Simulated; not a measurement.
# CH₂N+ (singlet): one geometry, many settings

What do other methods and options give for CH₂N+ (singlet) at this geometry, and how long do they take?

The runs use an electronic-structure code, Gaussian basis; the settings change from run to run.

25 further runs of the same task are left out: 11 that didn't finish, 14 set aside as unsound or not needed. Runs told in other sessions of the task aren't counted.

### 1 The system

The geometry is a PBE0/def2-TZVP stationary point (not a proven minimum) of the parent state, kept for this charge and spin.

4 atoms, charge 1, spin multiplicity 1.

Atoms are counted from 1 here; the program's logs count them from 0.

Bond lengths: N1–C2 1.226 Å, N1–H3 1.020 Å, C2–H4 1.097 Å. Angles: C2–N1–H3 118.7°, N1–C2–H4 125.4°.

### 2 CASSCF(8,5)/cc-pVDZ

File in.yaml:

```yaml
crystal:
  periodic: [false, false, false]
  atoms:
    - {symbol: N, position_ang: [0.000000, -0.172031, 0.548148]}
    - {symbol: C, position_ang: [0.000000, 0.195022, -0.621447]}
    - {symbol: H, position_ang: [0.000000, 0.535251, 1.282826]}
    - {symbol: H, position_ang: [0.000000, -0.468538, -1.494872]}
basis:
  gaussian: {orbitals: cc-pVDZ}
total_charge: 1
correlation: {active_space: {window: {electrons: 8, orbitals: 5}, states: [{multiplicity: 1, weights: [1, 0.5, 1, 1]}, {multiplicity: 3, weights: [1]}]}}
```

Run with:

```
$ dft run in.yaml --threads 1 --pin off --events-out ev --progress --plain --max-ram 2393MiB
```

The program printed:

```text
Functional definition: HF
  name "HF"
  cite "Fock, Z. Phys. 61, 126 (1930) doi:10.1007/BF01340294"
  parent pbe
  exchange = exact_x
  correlation = 0
698 factors; integrals over basis functions are off by at most 1.9e-7 eV
mean field evaluation 1: about -2529.2507 eV, gradient 4.2e1 eV
mean field evaluation 2: about -2529.2515 eV, gradient 4.2e1 eV
mean field evaluation 4: about -2532.9715 eV, gradient 4.0e0 eV
mean field evaluation 8: about -2533.0215 eV, gradient 1.5e-1 eV
mean field -2533.02201594 eV, -93.0868421417 hartree, gradient 1.7e-6 eV, S^2 0.000000; 0 other end points of the search recorded, 0 dependent functions left out
reference -2533.02201594 eV, -93.0868421417 hartree; 7, 7 occupied and 31, 31 virtual orbitals, 698 factors
state -2533.98251459 eV, -93.1221398163 hartree
state -2529.82929645 eV, -92.9695118647 hartree
state -2524.75825875 eV, -92.7831546665 hartree
state -2524.03806247 eV, -92.7566879412 hartree
state -2530.58967913 eV, -92.9974554126 hartree
Total energy: -2528.50736959 eV, -92.9209319487 hartree
```

It took 0.39 s on 1 thread of AMD EPYC 9B14, shared host.

From the report: 25 determinants; active occupations (of the averaged states) 1.99, 1.78, 1.77, 1.66, 0.80.

### 3 CCSDTQ on RHF/STO-3G

File in.yaml:

```yaml
crystal:
  periodic: [false, false, false]
  atoms:
    - {symbol: N, position_ang: [0.000000, -0.172031, 0.548148]}
    - {symbol: C, position_ang: [0.000000, 0.195022, -0.621447]}
    - {symbol: H, position_ang: [0.000000, 0.535251, 1.282826]}
    - {symbol: H, position_ang: [0.000000, -0.468538, -1.494872]}
basis:
  gaussian: {orbitals: STO-3G}
total_charge: 1
magnetization: {spin_polarized: false}
correlation: {method: ccsdtq, electrons: valence, diis_vectors: 4}
scf: {lower_state_search: light}
output: {forces: true}
```

The command is unchanged.

The program printed, shortened:

```text
Functional definition: HF
  name "HF"
  cite "Fock, Z. Phys. 61, 126 (1930) doi:10.1007/BF01340294"
  parent pbe
[...]
187 factors; integrals over basis functions are off by at most 2.3e-8 eV
[...]
mean field -2501.13630644 eV, -91.9150639305 hartree, gradient 2.1e-6 eV, S^2 0.000000; 0 other end points of the search recorded, 0 dependent functions left out; unrestricted orbitals would lower it
2 core orbitals not correlated: weight in the atoms' cores, before any rotation towards them, 1.000 or more for the frozen orbitals, at most 0.000 for the correlated occupied ones
reference -2501.13630644 eV, -91.9150639305 hartree; 5, 5 occupied and 5, 5 virtual orbitals, 187 factors
second order -4.94380745 eV of doubles, -0.00000000 eV of singles
cycle   1  -4.68211011 eV  change    2.6e-1 eV  update   1.4e-1
[...]
cycle  15  -5.50277209 eV  change    7.3e-7 eV  update   6.0e-7
[...]
Total energy: -2506.63907853 eV, -92.1172870751 hartree
Atom 0 at     0.000000    -0.172031     0.548148 Å, force    -0.000000     0.954802     0.002203 eV/Å
Atom 1 at     0.000000     0.195022    -0.621447 Å, force    -0.000000    -2.262721    -1.417279 eV/Å
Atom 2 at     0.000000     0.535251     1.282826 Å, force     0.000000     1.075435     3.886668 eV/Å
Atom 3 at     0.000000    -0.468538    -1.494872 Å, force    -0.000000     0.232483    -2.471592 eV/Å
Dipole moment:     0.000000     0.174450    -0.036652 e Å
```

Run time: 1.8 s. Hardware: 1 thread of AMD EPYC 9B14, shared host.

From the report: correlation -5.5028 eV; T1 0.024; largest double amplitude 0.22.

### 4 CCSDTQ on RHF/STO-3G

Edit in.yaml of step 3 so:

```diff
@@ -11,4 +11,4 @@
 magnetization: {spin_polarized: false}
-correlation: {method: ccsdtq, electrons: valence, diis_vectors: 4}
-scf: {lower_state_search: light}
+correlation: {method: ccsdtq, electrons: outside_noble_gas, diis_vectors: 1}
+scf: {lower_state_search: off}
 output: {forces: true}
```

Launched as before.

The program printed, shortened:

```text
Functional definition: HF
  name "HF"
  cite "Fock, Z. Phys. 61, 126 (1930) doi:10.1007/BF01340294"
  parent pbe
[...]
187 factors; integrals over basis functions are off by at most 2.3e-8 eV
[...]
mean field -2501.13630644 eV, -91.9150639305 hartree, gradient 2.1e-6 eV, S^2 0.000000; 0 other end points of the search recorded, 0 dependent functions left out; unrestricted orbitals would lower it
2 core orbitals not correlated: weight in the atoms' cores, before any rotation towards them, 1.000 or more for the frozen orbitals, at most 0.000 for the correlated occupied ones
reference -2501.13630644 eV, -91.9150639305 hartree; 5, 5 occupied and 5, 5 virtual orbitals, 187 factors
second order -4.94380745 eV of doubles, -0.00000000 eV of singles
cycle   1  -4.68211011 eV  change    2.6e-1 eV  update   1.4e-1
[...]
cycle  28  -5.50277163 eV  change   -6.2e-7 eV  update   1.3e-7
[...]
Total energy: -2506.63907807 eV, -92.1172870580 hartree
Atom 0 at     0.000000    -0.172031     0.548148 Å, force    -0.000000     0.954803     0.002202 eV/Å
Atom 1 at     0.000000     0.195022    -0.621447 Å, force    -0.000000    -2.262722    -1.417278 eV/Å
Atom 2 at     0.000000     0.535251     1.282826 Å, force     0.000000     1.075436     3.886668 eV/Å
Atom 3 at     0.000000    -0.468538    -1.494872 Å, force    -0.000000     0.232483    -2.471592 eV/Å
Dipole moment:     0.000000     0.174450    -0.036652 e Å
Checks for a lower state left out: starts, cluster_reference, orbital_swaps, neighbouring_geometries, increment
```

Wall time 2 s (1 thread of AMD EPYC 9B14, shared host).

From the report: correlation -5.5028 eV; T1 0.024; largest double amplitude 0.22.

### 5 BCCD/6-31++G**

File in.yaml:

```yaml
crystal:
  periodic: [false, false, false]
  atoms:
    - {symbol: N, position_ang: [0.000000, -0.172031, 0.548148]}
    - {symbol: C, position_ang: [0.000000, 0.195022, -0.621447]}
    - {symbol: H, position_ang: [0.000000, 0.535251, 1.282826]}
    - {symbol: H, position_ang: [0.000000, -0.468538, -1.494872]}
basis:
  gaussian: {orbitals: "6-31++G**"}
total_charge: 1
magnetization: {spin_polarized: true, initial_magnetization: 0}
hamiltonian: {xc: {name: B3LYP}}
correlation: {method: bccd, electrons: outside_noble_gas}
```

Same command.

The program printed, shortened:

```text
Functional definition: B3LYP
  name "B3LYP"
  cite "Stephens, Devlin, Chabalowski & Frisch, J. Phys. Chem. 98, 11623 (1994) doi:10.1021/j100096a001"
  cite "Becke, Phys. Rev. A 38, 3098 (1988) doi:10.1103/PhysRevA.38.3098"
  cite "Lee, Yang & Parr, Phys. Rev. B 37, 785 (1988) doi:10.1103/PhysRevB.37.785"
  cite "Vosko, Wilk & Nusair, Can. J. Phys. 58, 1200 (1980) doi:10.1139/p80-159"
[...]
458 factors; integrals over basis functions are off by at most 9.7e-4 eV
[...]
mean field -2548.26417129 eV, -93.6469810195 hartree, gradient 2.7e-6 eV, S^2 0.000000; 4 other end points of the search recorded, 0 dependent functions left out
2 core orbitals not correlated: weight in the atoms' cores, before any rotation towards them, 1.000 or more for the frozen orbitals, at most 0.000 for the correlated occupied ones
reference -2532.51298612 eV, -93.0681356410 hartree; 5, 5 occupied and 43, 43 virtual orbitals, 458 factors
second order -9.05381406 eV of doubles, -0.27602588 eV of singles
cycle   1  -8.31722666 eV  change     1.0e0 eV  update   1.4e-1
[...]
cycle  11  -8.98855759 eV  change   -3.5e-6 eV  update   5.0e-6
WARN: the results are in doubt because among natural orbitals full CI differs from the method by -0.116 eV
Total energy: -2541.50154371 eV, -93.3984590397 hartree
In doubt: among natural orbitals full CI differs from the method by -0.116 eV
```

It took 2.4 s on 1 thread of AMD EPYC 9B14, shared host.

From the report: ⟨S²⟩ of the determinant 0.000 (pure singlet: 0.00); correlation -8.9886 eV; largest double amplitude 0.14. The program marks this result as in doubt; its last lines say why.

### 6 All runs side by side

 † marks a result that the program doubts.

| level | correlated | functions | energy (eV) | time |
| --- | --- | --- | --- | --- |
| CASSCF(8,5)/cc-pVDZ (mean of several states) |  | 38 | -2528.5074 | 0.39 s |
| CCSDTQ on RHF/STO-3G | valence | 12 | -2506.6391 | 1.8 s |
| CCSDTQ on RHF/STO-3G | outside noble gas | 12 | -2506.6391 | 2 s |
| BCCD/6-31++G** (on B3LYP orbitals) † | outside noble gas | 50 | -2541.5015 | 2.4 s |

### 7 Summary of results

| quantity | value |
| --- | --- |
| runs | 4 |
| quickest | CASSCF(8,5)/cc-pVDZ (mean of several states), 0.39 s |
| slowest | BCCD/6-31++G** (on B3LYP orbitals) †, 2.4 s |

**Reading.** Total energies in different bases, with other cores or another treatment of relativity can't be set against each other. BCCD/6-31++G** (on B3LYP orbitals) † took 6 times as long as CASSCF(8,5)/cc-pVDZ (mean of several states); the jobs differ in more than the method.
